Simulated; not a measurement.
TaC (rock salt, Fm-3m), the unnamed program at the r²SCAN level (PAW), all energies at zero smearing, with the estimated change up to a 700 eV cutoff added, with one set of potentials and settings (totals compare only within such a set). Cell of 2 atoms (1 C, 1 Ta): -10197.373 eV.

| element | reference phase | E (eV/atom) |
|---|---|---|
| C | P6_3/mmc, 4 atoms in the cell | -251.6711 |
| Ta | Im-3m, 1 atoms in the cell | -9944.3222 |

Formation energy per atom, worked out: (-10197.373 − 1×(-251.6711) − 1×(-9944.3222))/2 = -0.690 eV/atom (-67 kJ per mol of atoms), at 0 K, without zero-point energy or fitted corrections.

Measured, for comparison: ΔH_f (eV/atom) -0.75 [room temperature; 298 K; as given in Amanda Wang, Ryan Kingsbury, Matthew McDermott et al., Scientific Reports (2021), doi:10.1038/s41598-021-94550-5] against -0.69. The calculation is for a static lattice.

Symmetry was held in the r²SCAN relaxation; of distortions, only those at the zone centre were tested. The run is not spin-polarised. The references are the lowest solids computed at this level, not always the standard phases. Spin–orbit coupling is left out wherever it is not named.

Potentials: the later of the program's two PAW sets.
